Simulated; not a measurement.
A calculation on cubic perovskite BaSnO₃ returned lattice constant a 4.176 Å, bulk modulus 133 GPa.

For reference: lattice constant a 4.116 Å (measured, temperature not stated, not corrected to a static lattice; as tabulated in Lee et al. (2017), arXiv:1707.09778).

Q: Which level of theory produced these numbers?
A. PBE
B. r²SCAN+SOC
C. PBEsol+SOC
D. LDA

A: A, PBE

The others give: r²SCAN+SOC 4.131 Å, 158 GPa; LDA 4.083 Å, 166 GPa; PBEsol+SOC 4.122 Å, 151 GPa.

Unless a cell is named, each level is at its own relaxed cell (LDA 13.61, PBE 14.56, PBEsol+SOC 14.01, r²SCAN+SOC 14.10 Å³/atom).

Caveats: the relaxation could not lower the start's symmetry, so the cell can be a saddle point above a distorted one (r²SCAN+SOC, LDA, PBEsol+SOC, PBE). The program's density-functional and Hartree–Fock values are scalar-relativistic unless marked +SOC, with PAW data made under PBE.
